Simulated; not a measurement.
SnO:
```yaml
crystal:
  lattice:
    - [3.77044, 0.00000, 0.00000]
    - [0.00000, 3.77044, 0.00000]
    - [0.00000, 0.00000, 4.66222]
  atoms:
    - { symbol: Sn, position: [0.50000, 0.00000, 0.24503] }
    - { symbol: Sn, position: [0.00000, 0.50000, 0.75497] }
    - { symbol: O, position: [0.00000, 0.00000, 0.00000] }
    - { symbol: O, position: [0.50000, 0.50000, 0.00000] }
```

Relaxed with LDA.

### Question
Decompose the optical modes at the zone centre into irreducible representations, and say which are infrared and Raman allowed.

### Answer
Point group 4/mmm: Γ_opt = A1g + A2u + B1g + 2Eg + Eu. Infrared: A2u, Eu. Raman: A1g, B1g, Eg.

### Question
Assign frequencies (DFPT, plane-wave PAW LDA).

### Answer
Eg 118, A1g 210, Eu 277, B1g 358, A2u 370, Eg 471 cm⁻¹.

Subscripts of B labels follow the axes of the standard setting.

Space group P4/nmm. The LDA relaxation kept the symmetry of its start; of distortions, only those at the zone centre were tested. A crystal of weakly bound layers computed without a dispersion correction: the cell and the soft elastic constants depend strongly on that. The measured gap is 0.70 eV (temperature not stated; as given in David Waroquiers, Aurélien Lherbier, Anna Miglio et al., Physical Review B (2013), arXiv:1302.6756), which this level misses. As this level gives no gap, phonon frequencies hold no LO–TO term and depend on the k-mesh and smearing (Fermi–Dirac, 0.1 eV here). Scalar-relativistic: spin–orbit coupling is off unless named, which matters more the heavier the elements.

Potentials: the later of the program's two PAW sets.
